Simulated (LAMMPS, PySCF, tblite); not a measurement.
# Rock-salt LiCl, bulk modulus

Reference value: 38.7 GPa (measured, 0 K value with the zero-point phonon effect removed, our sources range from 37.3 to 38.7; as tabulated in Mejia-Rodriguez and Trickey (2018), arXiv:1807.09216).

**Question.** What do ionic model joung2008, IPEA1-xTB, PBE, PBE0, MP2 give, and how far is each from the reference?

**Answer.** 
```csv
level (code),value (GPa),cell (Å³/atom),error (%)
"ionic model joung2008 (rigid ions, set for SPC/E water, LAMMPS)",59.5,17.60,+54
IPEA1-xTB (tblite),67.3,13.18,+74
PBE (PySCF),31.7 ± 1.0,17.14,-18.1
PBE0 (PySCF),34.0 ± 1,16.68,-12.1
MP2 (PySCF),40.0 ± 1,15.75,+3.4
```

Leaving aside ionic model joung2008 (set for ions in SPC/E water, here used on the crystal), IPEA1-xTB (doubt noted below): Once the reference is moved by up to 3.6 % (a margin picked here for doubts on the reference and the settings) and values within 1.7 % count as equal, the nearest can be MP2 (+3.4 %) or PBE0 (-12.1 %). Farthest off among them: PBE (-18.1 %).

A ± on a computed value is a rough bar: the spread of its extrapolation, a floor set from checks against published values, or a statistical error. IPEA1-xTB: the relaxed volume lies over a fifth from the starting cell. IPEA1-xTB: this parameter set was refitted to ionisation energies, not structures. IPEA1-xTB: the run uses a supercell at the zone centre in place of a k mesh. Each level is taken at its own relaxed cell.

Empirical potentials (ionic model joung2008) are fitted to chosen data: where that held the value shown, agreement is built in, and what lay outside the fit can be far off.

Differences are worked out from the printed values.
